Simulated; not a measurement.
# SiH₄ (triplet): one geometry, many settings at distance Si1–H2 = 3.369 Å

What do other methods and options give for SiH₄ (triplet) at this geometry, and how long do they take?

Program: an electronic-structure code, Gaussian basis. Level of theory: the settings change from run to run. These are calculated values, not measurements.

19 further runs of the same task are left out: 12 that didn't finish, 7 set aside as unsound or not needed.

### Step 1. What is computed

The geometry derives from a PBE0/def2-TZVP stationary point (not a proven minimum). One bond is set to the value named and the two fragments are kept rigid.

5 atoms, charge 0, spin multiplicity 3.

Atoms are counted from 1 here; the program's logs count them from 0.

Bond lengths: Si1–H3 1.529 Å, Si1–H4 1.529 Å, Si1–H5 1.529 Å. Angles: H3–Si1–H4 180.0°, H3–Si1–H5 90.0°, H4–Si1–H5 90.0°.

### Step 2. HF/6-31G

in.yaml

```yaml
crystal:
  periodic: [false, false, false]
  atoms:
    - {symbol: Si, position_ang: [0.000435, -0.040966, -0.040682]}
    - {symbol: H, position_ang: [-0.024954, 2.349490, 2.333184]}
    - {symbol: H, position_ang: [-0.016062, -1.118598, 1.044305]}
    - {symbol: H, position_ang: [0.016932, 1.036666, -1.125669]}
    - {symbol: H, position_ang: [0.011960, -1.126073, -1.118258]}
basis:
  gaussian: {orbitals: 6-31G}
magnetization: {spin_polarized: true, initial_magnetization: 2}
hamiltonian: {xc: hf}
scf: {lower_state_search: off}
output: {forces: true, orbitals: {seedname: orbitals}}
```

Started as:

```bash
$ dft run in.yaml --threads 1 --pin off --events-out ev --progress --plain --max-ram 2393MiB
```

Standard output:

```text
Functional definition: HF
  name "HF"
  cite "Fock, Z. Phys. 61, 126 (1930) doi:10.1007/BF01340294"
  parent pbe
  exchange = exact_x
  correlation = 0
these checks for a lower state are left out or cut short: stability, starts, cluster_reference, orbital_swaps, neighbouring_geometries, increment
268 factors; integrals over basis functions are off by at most 2.4e-4 eV
mean field evaluation 1: about -7917.6696 eV, gradient 7.0e0 eV
mean field evaluation 2: about -7917.6720 eV, gradient 7.0e0 eV
mean field evaluation 4: about -7918.4380 eV, gradient 9.2e-1 eV
mean field evaluation 8: about -7918.5004 eV, gradient 3.8e-4 eV
mean field -7918.50014342 eV, -290.9995129186 hartree, gradient 2.9e-6 eV, S^2 2.073783; 0 other end points of the search recorded, 0 dependent functions left out
the calculation of the forces begins
reference -7918.50014342 eV, -290.9995129186 hartree; 10, 8 occupied and 11, 13 virtual orbitals, 268 factors
Total energy: -7918.50014342 eV, -290.9995129186 hartree
Atom 0 at     0.000435    -0.040966    -0.040682 Å, force     0.025777    -2.426993    -2.410149 eV/Å
Atom 1 at    -0.024954     2.349490     2.333184 Å, force    -0.000387     0.036472     0.036219 eV/Å
Atom 2 at    -0.016062    -1.118598     1.044305 Å, force    -0.004229     1.706168     0.622869 eV/Å
Atom 3 at     0.016932     1.036666    -1.125669 Å, force    -0.020633     0.634649     1.701701 eV/Å
Atom 4 at     0.011960    -1.126073    -1.118258 Å, force    -0.000528     0.049705     0.049360 eV/Å
Dipole moment:    -0.002405     0.226458     0.224887 e Å
Checks for a lower state left out: stability, starts, cluster_reference, orbital_swaps, neighbouring_geometries, increment
```

Run time: 0.15 s. Hardware: 1 thread of Arm Neoverse V1, shared host.

From the report: ⟨S²⟩ of the determinant 2.074 (pure triplet: 2.00).

### Step 3. CASSCF(2,4)/STO-3G

Changes to in.yaml since step 2:

```diff
@@ -9,6 +9,5 @@
 basis:
-  gaussian: {orbitals: 6-31G}
-magnetization: {spin_polarized: true, initial_magnetization: 2}
-hamiltonian: {xc: hf}
-scf: {lower_state_search: off}
-output: {forces: true, orbitals: {seedname: orbitals}}
+  gaussian: {orbitals: STO-3G}
+magnetization: {spin_polarized: false, initial_magnetization: 2}
+correlation: {active_space: {window: {electrons: 2, orbitals: 4}}}
+accuracy: high
```

Launched as before.

Standard output:

```text
Functional definition: HF
  name "HF"
  cite "Fock, Z. Phys. 61, 126 (1930) doi:10.1007/BF01340294"
  parent pbe
  exchange = exact_x
  correlation = 0
198 factors; integrals over basis functions are off by at most 9.4e-9 eV
mean field evaluation 1: about -7826.2627 eV, gradient 6.9e0 eV
mean field evaluation 2: about -7826.2643 eV, gradient 6.9e0 eV
mean field evaluation 4: about -7826.5226 eV, gradient 2.1e0 eV
mean field evaluation 8: about -7826.6094 eV, gradient 6.0e-3 eV
mean field evaluation 16: about -7826.6092 eV, gradient 7.2e-2 eV
mean field -7826.60941608 eV, -287.6225909745 hartree, gradient 1.2e-8 eV, S^2 2.000000; 2 other end points of the search recorded, 0 dependent functions left out
reference -7826.60941608 eV, -287.6225909745 hartree; 10, 8 occupied and 3, 5 virtual orbitals, 198 factors
state -7826.60941608 eV, -287.6225909745 hartree
Total energy: -7826.60941608 eV, -287.6225909745 hartree
```

Run time: 0.12 s. Hardware: 1 thread of Arm Neoverse V1, shared host.

From the report: 16 determinants; active occupations 1.00, 1.00, 0.00, 0.00. 

### Step 4. NEVPT2(2,4)/6-31G

Changes to in.yaml since step 3:

```diff
@@ -9,5 +9,4 @@
 basis:
-  gaussian: {orbitals: STO-3G}
+  gaussian: {orbitals: 6-31G, fitting: {mean_field: def2-universal-jkfit}}
 magnetization: {spin_polarized: false, initial_magnetization: 2}
-correlation: {active_space: {window: {electrons: 2, orbitals: 4}}}
-accuracy: high
+correlation: {method: sc_nevpt2, electrons: outside_noble_gas, active_space: {window: {electrons: 2, orbitals: 4}}}
```

The command is unchanged.

Standard output:

```text
Functional definition: HF
  name "HF"
  cite "Fock, Z. Phys. 61, 126 (1930) doi:10.1007/BF01340294"
  parent pbe
  exchange = exact_x
  correlation = 0
200 factors; integrals over basis functions are off by at most 1.8e-1 eV
mean field evaluation 1: about -7917.6012 eV, gradient 8.7e0 eV
mean field evaluation 2: about -7918.2941 eV, gradient 2.6e0 eV
mean field evaluation 4: about -7918.3644 eV, gradient 2.4e-1 eV
mean field evaluation 8: about -7918.3650 eV, gradient 1.1e-6 eV
mean field -7918.36503084 eV, -290.9945476229 hartree, gradient 1.1e-6 eV, S^2 2.000000; 2 other end points of the search recorded, 0 dependent functions left out
reference -7918.36503084 eV, -290.9945476229 hartree; 10, 8 occupied and 11, 13 virtual orbitals, 200 factors
state -7918.36547528 eV, -290.9945639556 hartree
state -7918.36547528 eV, -290.9945639556 hartree; corrected -7919.86606851 eV, -291.0497097398 hartree
WARN: 2 active orbitals are nearly empty or full. The corrections depend on them more than the energy does, and are more stable in an active space without them
Total energy: -7919.86606851 eV, -291.0497097398 hartree
```

Run time: 0.3 s. Hardware: 1 thread of Arm Neoverse V1, shared host.

From the report: 8 determinants; active occupations 1.00, 1.00, 0.00, 0.00. The report marks this result as in doubt.

### Step 5. BCCD on UHF/def2-mTZVP

in.yaml

```yaml
crystal:
  periodic: [false, false, false]
  atoms:
    - {symbol: Si, position_ang: [0.000435, -0.040966, -0.040682]}
    - {symbol: H, position_ang: [-0.024954, 2.349490, 2.333184]}
    - {symbol: H, position_ang: [-0.016062, -1.118598, 1.044305]}
    - {symbol: H, position_ang: [0.016932, 1.036666, -1.125669]}
    - {symbol: H, position_ang: [0.011960, -1.126073, -1.118258]}
basis:
  gaussian: {orbitals: def2-mTZVP}
magnetization: {spin_polarized: true, initial_magnetization: 2}
correlation: {method: bccd, electrons: valence}
output: {forces: true}
```

The command is unchanged.

Standard output, cut to the lines that bear on the results:

```text
Functional definition: HF
  name "HF"
  cite "Fock, Z. Phys. 61, 126 (1930) doi:10.1007/BF01340294"
  parent pbe
[...]
329 factors; integrals over basis functions are off by at most 7.8e-4 eV
[...]
mean field -7919.77385448 eV, -291.0463209366 hartree, gradient 2.5e-6 eV, S^2 2.066507; 6 other end points of the search recorded, 0 dependent functions left out
determinant -7919.77385448 eV, -291.0463209366 hartree, with singles and doubles -7922.58906077 eV, -291.1497778597 hartree
determinant -7918.79052712 eV, -291.0101843226 hartree, with singles and doubles -7921.31176699 eV, -291.1028381790 hartree
determinant -7916.41871072 eV, -290.9230216776 hartree, with singles and doubles -7918.75627835 eV, -291.0089257036 hartree
5 core orbitals not correlated: weight in the atoms' cores, before any rotation towards them, 1.000 or more for the frozen orbitals, at most 0.000 for the correlated occupied ones
reference -7919.77385448 eV, -291.0463209366 hartree; 5, 3 occupied and 24, 26 virtual orbitals, 329 factors
second order -2.05537035 eV of doubles, -0.00000000 eV of singles
cycle   1  -2.80531479 eV  change   -9.1e-2 eV  update   2.0e-2
[...]
cycle  15  -2.81512552 eV  change    4.3e-7 eV  update   3.5e-7
[...]
Total energy: -7922.58898000 eV, -291.1497748913 hartree
Atom 0 at     0.000435    -0.040966    -0.040682 Å, force     0.025567    -2.407239    -2.390532 eV/Å
Atom 1 at    -0.024954     2.349490     2.333184 Å, force    -0.000217     0.020422     0.020280 eV/Å
Atom 2 at    -0.016062    -1.118598     1.044305 Å, force    -0.004296     1.535380     0.598298 eV/Å
Atom 3 at     0.016932     1.036666    -1.125669 Å, force    -0.018479     0.608901     1.531100 eV/Å
Atom 4 at     0.011960    -1.126073    -1.118258 Å, force    -0.002576     0.242537     0.240853 eV/Å
Dipole moment:    -0.002109     0.198543     0.197165 e Å
```

Wall time 1.7 s (1 thread of Arm Neoverse V1, shared host).

From the report: ⟨S²⟩ of the determinant 2.067 (pure triplet: 2.00); correlation -2.8151 eV; largest double amplitude 0.07.

### Step 6. CCSDT(Q) on ROHF/6-31G

Changes to in.yaml since step 5:

```diff
@@ -9,5 +9,6 @@
 basis:
-  gaussian: {orbitals: def2-mTZVP}
-magnetization: {spin_polarized: true, initial_magnetization: 2}
-correlation: {method: bccd, electrons: valence}
+  gaussian: {orbitals: 6-31G}
+magnetization: {spin_polarized: false, initial_magnetization: 2}
+correlation: {method: ccsdt_q, electrons: valence}
+scf: {lower_state_search: off}
 output: {forces: true}
```

Launched as before.

Standard output, cut to the lines that bear on the results:

```text
Functional definition: HF
  name "HF"
  cite "Fock, Z. Phys. 61, 126 (1930) doi:10.1007/BF01340294"
  parent pbe
[...]
450 factors; integrals over basis functions are off by at most 5.1e-8 eV
[...]
mean field -7918.36507822 eV, -290.9945493641 hartree, gradient 2.6e-6 eV, S^2 2.000000; 0 other end points of the search recorded, 0 dependent functions left out
5 core orbitals not correlated: weight in the atoms' cores, before any rotation towards them, 1.000 or more for the frozen orbitals, at most 0.000 for the correlated occupied ones
reference -7918.36507822 eV, -290.9945493641 hartree; 5, 3 occupied and 11, 13 virtual orbitals, 450 factors
second order -1.49480146 eV of doubles, -0.03962335 eV of singles
cycle   1  -1.98292539 eV  change   -4.5e-1 eV  update   6.7e-2
[...]
cycle  18  -2.31037139 eV  change    4.6e-7 eV  update   4.5e-7
perturbative correction -0.00083920 eV, -0.0000308400 hartree
[...]
Total energy: -7920.67628881 eV, -291.0794847866 hartree
Atom 0 at     0.000435    -0.040966    -0.040682 Å, force     0.019736    -1.858172    -1.845276 eV/Å
Atom 1 at    -0.024954     2.349490     2.333184 Å, force    -0.000246     0.023205     0.023044 eV/Å
Atom 2 at    -0.016062    -1.118598     1.044305 Å, force    -0.008408     1.172868     0.852445 eV/Å
Atom 3 at     0.016932     1.036666    -1.125669 Å, force    -0.013189     0.860567     1.166877 eV/Å
Atom 4 at     0.011960    -1.126073    -1.118258 Å, force     0.002108    -0.198467    -0.197089 eV/Å
Dipole moment:    -0.001941     0.182778     0.181509 e Å
Checks for a lower state left out: starts, cluster_reference, orbital_swaps, neighbouring_geometries, increment
```

Run time: 8.5 s. Hardware: 1 thread of Arm Neoverse V1, shared host.

From the report: correlation -2.3112 eV; T1 0.022; largest double amplitude 0.08.

### Step 7. CCSDT(Q)/B on ROHF/6-31G

Changes to in.yaml since step 6:

```diff
@@ -9,6 +9,5 @@
 basis:
-  gaussian: {orbitals: 6-31G}
+  gaussian: {orbitals: 6-31G, point_charges: [{charge: 1.00, position_ang: [2.528, 0.302, 0.725]}]}
 magnetization: {spin_polarized: false, initial_magnetization: 2}
-correlation: {method: ccsdt_q, electrons: valence}
-scf: {lower_state_search: off}
+correlation: {method: ccsdt_q_b, electrons: outside_noble_gas}
 output: {forces: true}
```

Launched as before.

Standard output, cut to the lines that bear on the results:

```text
Functional definition: HF
  name "HF"
  cite "Fock, Z. Phys. 61, 126 (1930) doi:10.1007/BF01340294"
  parent pbe
[...]
450 factors; integrals over basis functions are off by at most 5.1e-8 eV
[...]
mean field -7919.11564147 eV, -291.0221320545 hartree, gradient 5.6e-6 eV, S^2 2.000000; 2 other end points of the search recorded, 0 dependent functions left out
determinant -7919.11564147 eV, -291.0221320545 hartree, with singles and doubles -7921.33964785 eV, -291.1038627815 hartree
determinant -7916.20586672 eV, -290.9151998050 hartree, with singles and doubles -7918.29375704 eV, -290.9919283588 hartree
determinant -7916.13869369 eV, -290.9127312414 hartree, with singles and doubles -7918.34411188 eV, -290.9937788652 hartree
5 core orbitals not correlated: weight in the atoms' cores, before any rotation towards them, 1.000 or more for the frozen orbitals, at most 0.000 for the correlated occupied ones
reference -7919.11564147 eV, -291.0221320545 hartree; 5, 3 occupied and 11, 13 virtual orbitals, 450 factors
second order -1.50209858 eV of doubles, -0.01568239 eV of singles
cycle   1  -1.94912275 eV  change   -4.3e-1 eV  update   6.4e-2
[...]
cycle  19  -2.25754821 eV  change    3.7e-7 eV  update   3.4e-7
perturbative correction -0.00102641 eV, -0.0000377200 hartree
[...]
Total energy: -7921.37421609 eV, -291.1051331410 hartree
Atom 0 at     0.000435    -0.040966    -0.040682 Å, force     1.317521    -1.595470    -1.484152 eV/Å
Atom 1 at    -0.024954     2.349490     2.333184 Å, force    -0.013329     0.012665     0.013233 eV/Å
Atom 2 at    -0.016062    -1.118598     1.044305 Å, force    -0.526490     1.047173     0.763489 eV/Å
Atom 3 at     0.016932     1.036666    -1.125669 Å, force    -0.429771     0.792198     1.082931 eV/Å
Atom 4 at     0.011960    -1.126073    -1.118258 Å, force     0.306852    -0.066711     0.009706 eV/Å
Dipole moment:    -0.554782     0.085328     0.026567 e Å
```

Wall time 8.5 s (1 thread of Arm Neoverse V1, shared host).

From the report: correlation -2.2586 eV; T1 0.020; largest double amplitude 0.08.

### Step 8. The runs in one table

Where basis and cores are those of an earlier FCI/6-31G run (-7920.6764 eV), and the state is the same kind, the miss against it is given. † marks a result that the program doubts.

| level | correlated | functions | energy (eV) | from FCI (meV) | time |
| --- | --- | --- | --- | --- | --- |
| HF/6-31G |  | 21 | -7918.5001 | 2176.3 | 0.15 s |
| CASSCF(2,4)/STO-3G |  | 13 | -7826.6094 |  | 0.12 s |
| NEVPT2(2,4)/6-31G † | outside noble gas | 21 | -7919.8661 | 810.4 | 0.3 s |
| BCCD on UHF/def2-mTZVP | valence | 34 | -7922.5890 |  | 1.7 s |
| CCSDT(Q) on ROHF/6-31G | valence | 21 | -7920.6763 | 0.1 | 8.5 s |
| CCSDT(Q)/B on ROHF/6-31G (beside a point charge) | outside noble gas | 21 | -7921.3742 |  | 8.5 s |

### Step 9. Summary of results

```
quantity                          value
    runs                              6
quickest     CASSCF(2,4)/STO-3G, 0.12 s
 slowest  CCSDT(Q) on ROHF/6-31G, 8.5 s
```

**Reading.** Total energies in different bases, with other cores or another treatment of relativity can't be set against each other. CCSDT(Q) on ROHF/6-31G took 71 times as long as CASSCF(2,4)/STO-3G; the jobs differ in more than the method. Among the correlated runs with a miss given, it spans +0 to +810 meV. Hartree-Fock, CASSCF and CASCI lack dynamic correlation by design.
